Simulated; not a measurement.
LiTaO3 (R3c): measured values beside static-lattice DFT from the program (plane waves, PAW), each functional on its own relaxed cell.

Basis and source of the measured values:
- gap: experimental column, as cited; temperature not stated; as given in arXiv:1204.4024
- ΔH_f: room temperature; 298 K; as given in Amanda Wang, Ryan Kingsbury, Matthew McDermott et al., Scientific Reports (2021), doi:10.1038/s41598-021-94550-5

| quantity | measured | PBEsol | r²SCAN |
|---|---|---|---|
| gap (eV) | 3.93 | 3.79 | 4.35 |
| ΔH_f (eV/atom) | -2.94 | -2.72 | -2.92 |
| gap with spin–orbit coupling (eV) | 3.93 | 3.67 | 4.23 |

Where the basis is not the static lattice, differences also hold thermal and zero-point effects, which the calculations leave out.

All cells were relaxed under the symmetry of their starts (and spin orders); stability against distortions was not tested throughout. Rows with no word on spin ran without spin polarisation. Spin–orbit coupling is left out wherever it is not named.

Potentials: the later of the program's two PAW sets.

The program is a plane-wave DFT code.

Formation energies count from the lowest solids of the elements computed at the same level, not from gases.
